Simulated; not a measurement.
In PBE in a plane-wave PAW code, Bi2Te3 in the trigonal phase (R-3m; Bi on 6c, Te on 3a, Te on 6c) relaxes to a = 4.448 Å, c = 31.948 Å. Bi has 6 nearest neighbours from 3.09 Å (octahedral); Te on 3a has 6 nearest neighbours from 3.29 Å (octahedral); Te on 6c has 3 nearest neighbours from 3.09 Å (trigonal pyramidal). Its formation energy from the elements is -0.24 eV/atom, with no fitted shifts.

The Kohn–Sham gap is 0.50 eV (direct). The valence maximum lies at Γ and the conduction minimum at Γ. Electrons at the band edge weigh 0.077, 0.077, 0.35 mₑ (principal values). The hole mass is 0.18, 0.18, 0.38 mₑ (principal values).

Measured, for comparison: a (Å) 4.386 [temperature not stated; as given in Xin Luo, Michael B. Sullivan, Su Ying Quek, Physical Review B (2012), arXiv:1308.1523] against 4.448; c (Å) 30.497 [temperature not stated; as given in Xin Luo, Michael B. Sullivan, Su Ying Quek, Physical Review B (2012), arXiv:1308.1523] against 31.948; ΔH_f (eV/atom) -0.16 [room temperature; 298 K; as given in Amanda Wang, Ryan Kingsbury, Matthew McDermott et al., Scientific Reports (2021), doi:10.1038/s41598-021-94550-5] against -0.24. The calculation is for a static lattice.

The PBE relaxation kept the symmetry of its start. A crystal of weakly bound layers computed without a dispersion correction: the cell and the soft elastic constants depend strongly on that. The references are the lowest solids computed at this level, not always the standard phases. Spin–orbit coupling is left out wherever it is not named.

Potentials: the later of the program's two PAW sets.
